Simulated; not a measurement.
# CH₃NS (SMILES N=CS): molecular dynamics

The task is to watch the atoms for 30 steps of 0.25 fs, started with velocities for 1500 K and run with a Langevin thermostat.

Program: an electronic-structure code, Gaussian basis. Level of theory: PBE0-D4/def2-SVP. These are calculated values, not measurements.

**1. The system as given**

SMILES `N=CS`, 6 atoms, charge 0, spin multiplicity 1.

Atoms are counted from 1 here; the program's logs count them from 0.

Bond lengths: N1–C2 1.255 Å, N1–H4 1.015 Å, C2–S3 1.740 Å, C2–H5 1.093 Å, S3–H6 1.331 Å. Angles: C2–N1–H4 115.9°, N1–C2–S3 120.3°, N1–C2–H5 128.3°, S3–C2–H5 111.4°, C2–S3–H6 94.8°.

Coordinates:

```
N    -1.0167   -0.0271   -0.2246
C     0.2308   -0.0391   -0.3578
S     1.2641    0.1200    1.0326
H    -1.5552   -0.1257   -1.0789
H     0.8131   -0.1422   -1.2772
H     0.2640    0.2141    1.9059
```

**2. Dynamics**

File md/in.yaml:

```yaml
crystal:
  periodic: [false, false, false]
  atoms:
    - {symbol: N, position_ang: [-1.016680, -0.027060, -0.224580]}
    - {symbol: C, position_ang: [0.230760, -0.039090, -0.357790]}
    - {symbol: S, position_ang: [1.264080, 0.119970, 1.032590]}
    - {symbol: H, position_ang: [-1.555200, -0.125710, -1.078900]}
    - {symbol: H, position_ang: [0.813100, -0.142250, -1.277160]}
    - {symbol: H, position_ang: [0.263950, 0.214140, 1.905850]}
basis:
  gaussian: {orbitals: def2-SVP}
hamiltonian: {xc: pbe0, dispersion: d4}
md: {n_steps: 30, timestep: 0.25, temperature: 1500, ensemble: nvt_langevin, seed: 225, friction: 0.002, initial_velocities: maxwell_boltzmann}
```

The run is started by

```bash
$ dft run in.yaml --threads 2 --pin off --events-out ev --progress --plain --max-ram 3481MiB
```

**Question.** What will these runs give? Wanted: temperature at the start; mean temperature, second half; lowest and highest potential energy, from the first frame; largest change of potential + kinetic.

The runs gave:

```
                                                 quantity             value
                                                   length  30 steps, 7.5 fs
                                 temperature at the start            1250 K
                            mean temperature, second half             694 K
lowest and highest potential energy, from the first frame     0 and 668 meV
                    largest change of potential + kinetic          62.3 meV
```

**Reading.** The thermostat trades energy with the molecule, so the sum of potential and kinetic energy isn't conserved: it changes by -14 meV over the run. The mean temperature of the second half is still well below the 1500 K set. The instant temperature ranges from 371 to 1250 K, as energy passes between motion and strain. The bonding pattern stays as it was. Under Langevin the temperature counts 3N degrees of freedom, more than the drawn velocities fill, so it starts at 1250 K, not 1500 K.

**Sources of the measured values.**

**Q: What are the rotational constants in the ground state?**
A: Millimeter-wave absorption of the vapour at room temperature and about 10 Pa gives A₀ = 61754.8024 ± 0.0081, B₀ = 6101.80024 ± 0.00014 and C₀ = 5549.82889 ± 0.00013 MHz for the parent isotopologue [1]. The uncertainties are one standard deviation, and the constants refer to the A-reduction; the S-reduction moves B and C by about 0.03 MHz, far more than their errors [1]. Zero-point motion separates these constants from equilibrium ones by up to roughly 1%, so a calculated geometry needs a vibrational correction before a finer comparison.

**Q: How do isotopic substitution and vibrational excitation change them?**
A: Samples of natural abundance gave A₀, B₀ and C₀ as follows: 61632.104, 5952.38931 and 5424.98705 MHz for ³⁴S; 60002.038, 6085.09318 and 5521.38188 MHz for ¹³C; 61319.746, 5919.64877 and 5395.37815 MHz for ¹⁵N [1]. Their uncertainties are below 0.1 MHz in A₀ and below 0.001 MHz in B₀ and C₀ [1].
For the parent species, A, B and C are 61118.626, 6098.12788 and 5552.46610 MHz in v₁₂ = 1, and 61890.776, 6101.04527 and 5544.50067 MHz in v₉ = 1 [1]. These two states were fitted with Coriolis coupling between them [1], so their constants depend on how that coupling is modelled. The ground-state set is therefore the cleaner test of a computed structure.

**Q: What is known of the dipole moment?**
A: The component along the a axis is 3.99 ± 0.02 D, a value quoted from earlier work, which found the b-component to be weak [1].

**Q: Where are the infrared bands?**
A: In solid argon at 3 K the strongest bands lie at 3519.4, 3402.2, 1597.6, 1432.0, 1287.6 and 393.1 cm⁻¹ [2]. By position, the upper two are the antisymmetric and symmetric NH₂ stretches. All six are observed band positions in a host, not harmonic frequencies of the free molecule.

**Q: Which bands from the same experiments belong to another molecule?**
A: UV irradiation of the matrix produces new bands, assigned to four conformers of the thiolimine tautomer, HN=CH–SH [2]. They should not be set beside a calculation on thioformamide. In the labels below, the first letter gives the S–H orientation and the second the N–H orientation (c for s-cis, t for s-trans).
The CN torsion is placed at 940.0 cm⁻¹ for cc and 912.7 cm⁻¹ for tc [2]. The N–H bend is placed at 1162.2 cm⁻¹ for cc, at 1171.8 and 1173.2 cm⁻¹ for ct, and at 1176.9 cm⁻¹ for tt [2]. Four further bands, at 1346.2 (ct), 1349.3 (cc), 1352.7 (tc) and 1358.0 cm⁻¹ (tt), are described as C–H stretches [2], though their position is that of a C–H bend. The conformers were told apart by their response to the irradiation wavelength and with the help of computed spectra [2], so the closely spaced bands are not an independent check on such calculations.

Sources

[1] "Millimeter- and submillimeter-wave spectroscopy of thioformamide and interstellar search toward Sgr B2(N)" (2020, arXiv:2009.07592)
[2] "Characterization of the Simplest Thiolimine: The Higher Energy Tautomer of Thioformamide" (2021, doi:10.1002/chem.202005188)

The run behind this (6 atoms in its input) took 1.7 min (wall time) on 2 threads of Intel Xeon at 2.5 GHz. The machine was shared, so the time is rough. The program was a development build.
